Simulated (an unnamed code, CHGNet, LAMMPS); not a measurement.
## Ladder of methods for the cohesive energy of zinc-blende CdS (metastable phase)

Reference value: 2.87 eV/atom (measured, zero-point energy (9/8 kB θD) added and atomic spin-orbit splittings removed, spin-orbit-averaged atoms; as tabulated in Albrecht et al. (1997), arXiv:cond-mat/9706128).

```tsv
level (code)	value (eV/atom)	cell (Å³/atom)	error (eV/atom)
Stillinger–Weber CdTeZnSeHgS0.sw (LAMMPS)	2.76	24.83	-0.11
CHGNet 0.3.0 (CHGNet)	2.76	26.20	-0.11
LDA (unnamed code)	3.33	23.85	+0.46
PBE (unnamed code)	2.56	26.02	-0.31
PBEsol-D3(BJ) (unnamed code)	3.20	24.00	+0.33
r²SCAN-D4 (unnamed code)	2.94	25.10	+0.07
PBE0 (unnamed code)	2.63	25.42	-0.24
```

Leaving aside Stillinger–Weber CdTeZnSeHgS0.sw, CHGNet 0.3.0, which can be fitted to such values or carry a doubt: Nearest, and too close to rank with a margin of 0.10 eV/atom (twice that across the reference) picked here for doubts on the reference and the settings: r²SCAN-D4 (+0.07 eV/atom), PBE0 (-0.24 eV/atom). Farthest off: LDA (+0.46 eV/atom). Within 0.3 eV/atom: r²SCAN-D4, PBE0. The lowest first-principles rung that does so: DFT without exact exchange (r²SCAN-D4).

Stillinger–Weber CdTeZnSeHgS0.sw: the potential file covers more elements than this solid holds. CHGNet 0.3.0: free atoms can lie outside what these potentials were trained on. CHGNet 0.3.0: the energies of CHGNet 0.3.0 hold corrections fitted to measured formation enthalpies. Each level is taken at its own relaxed cell. Cutoffs and k meshes differ between the levels. The unnamed code's density-functional and Hartree–Fock values are scalar-relativistic unless marked +SOC, with PAW data made under PBE.

Empirical potentials (Stillinger–Weber CdTeZnSeHgS0.sw) are fitted to chosen data, which need not cover the solid at hand: agreement can be built in, and what lay outside the fit can be far off. Machine-learned potentials (CHGNet 0.3.0) are trained on DFT data, which may include these solids.

Differences are worked out from the printed values.

The unnamed code is a quantum-chemistry and plane-wave program.
